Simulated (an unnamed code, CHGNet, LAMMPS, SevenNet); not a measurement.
**How well does each level of theory give the vacancy formation energy of hcp Mg?**

Reference value: 0.73 ± 0.2 eV (measured, midpoint of the printed range, monovacancy, sources range from 0.73 to 0.79; as tabulated in Houze et al. (2007), arXiv:0708.0075).

| level (code) | value (eV) | difference (eV) |
|---|---|---|
| Finnis–Sinclair EAM Mg_mm.eam.fs (LAMMPS) | 0.88 | +0.15 |
| CHGNet 0.3.0 (CHGNet) | 0.38 | -0.35 |
| CHGNet-r²SCAN (CHGNet) | 0.21 | -0.52 |
| SevenNet-0 (SevenNet) | 0.62 | -0.11 |
| PBE (unnamed code) | 0.84 | +0.11 |

Leaving aside Finnis–Sinclair EAM Mg_mm.eam.fs, which can be fitted to such values or carry a doubt: Nearest, and too close to rank with a margin of 0.15 eV (twice that across the reference) picked here for doubts on the reference and the settings, and for temperature and zero-point motion: SevenNet-0 (-0.11 eV), PBE (+0.11 eV). CHGNet-r²SCAN (-0.52 eV) misses by most.

Sites in the supercell: Finnis–Sinclair EAM Mg_mm.eam.fs 150, CHGNet 0.3.0 96, CHGNet-r²SCAN 96, SevenNet-0 96, PBE 36. Each level is taken at its own relaxed cell. The unnamed code's density-functional and Hartree–Fock values are scalar-relativistic unless marked +SOC, with PAW data made under PBE.

Empirical potentials (Finnis–Sinclair EAM Mg_mm.eam.fs) are fitted to chosen data, which need not cover the solid at hand: agreement can be built in, and what lay outside the fit can be far off. Machine-learned potentials (CHGNet 0.3.0, CHGNet-r²SCAN, SevenNet-0) are trained on DFT data, which may include these solids.

Differences are worked out from the printed values.

The unnamed code is a program for electronic structure.
